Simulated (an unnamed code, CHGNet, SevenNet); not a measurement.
**Ladder of methods for the enthalpy of formation of B20 (FeSi-type) RuSi**

Reference value: -0.602 ± 0.02 eV/atom (measured, 298 K, copied from a table, unchecked, not corrected to a static lattice; as tabulated in Wang et al. (2021), doi:10.1038/s41598-021-94550-5).

| level (code) | value (eV/atom) |
|---|---|
| CHGNet 0.3.0 (CHGNet) | -0.723 |
| CHGNet-r²SCAN (CHGNet) | -0.677 |
| SevenNet-l3i5 (SevenNet) | [?] |
| LDA (unnamed code) | -0.695 |
| PBE (unnamed code) | [?] |
| PBEsol (unnamed code) | -0.706 |
| r²SCAN (unnamed code) | -0.661 |
| HSE06 (unnamed code) | -0.861 |
| PBE0 (unnamed code) | [?] |

Question: Some entries are withheld; supply them.

Answer: 
- SevenNet-l3i5 (SevenNet), value (eV/atom): -0.646
- PBE (unnamed code), value (eV/atom): -0.634
- PBE0 (unnamed code), value (eV/atom): -0.903

Differences against the reference: CHGNet 0.3.0 -0.121 eV/atom, CHGNet-r²SCAN -0.075 eV/atom, SevenNet-l3i5 -0.044 eV/atom, LDA -0.093 eV/atom, PBE -0.032 eV/atom, PBEsol -0.104 eV/atom, r²SCAN -0.059 eV/atom, HSE06 -0.259 eV/atom, PBE0 -0.301 eV/atom.

Nearest, and too close to rank with a margin of 0.050 eV/atom (twice that across the reference) picked here for doubts on the reference and the settings, and for temperature and zero-point motion: PBE (-0.032 eV/atom), SevenNet-l3i5 (-0.044 eV/atom), r²SCAN (-0.059 eV/atom), CHGNet-r²SCAN (-0.075 eV/atom). PBE0 (-0.301 eV/atom) and HSE06 (-0.259 eV/atom) miss by most, too close to each other to rank. Within 0.2 eV/atom: CHGNet 0.3.0, CHGNet-r²SCAN, SevenNet-l3i5, LDA, PBE, PBEsol, r²SCAN.

The reference has no zero-point or thermal correction, while the calculations are for a static lattice, so the differences are not the levels' errors alone.  CHGNet 0.3.0: the energies of CHGNet 0.3.0 hold corrections fitted to measured formation enthalpies. Each level is taken at its own relaxed cell. Cutoffs and k meshes differ between the levels. The unnamed code's density-functional and Hartree–Fock values are scalar-relativistic unless marked +SOC, with PAW data made under PBE.

Machine-learned potentials (CHGNet 0.3.0, CHGNet-r²SCAN, SevenNet-l3i5) are trained on DFT data, which may include these solids.

Differences are worked out from the printed values.
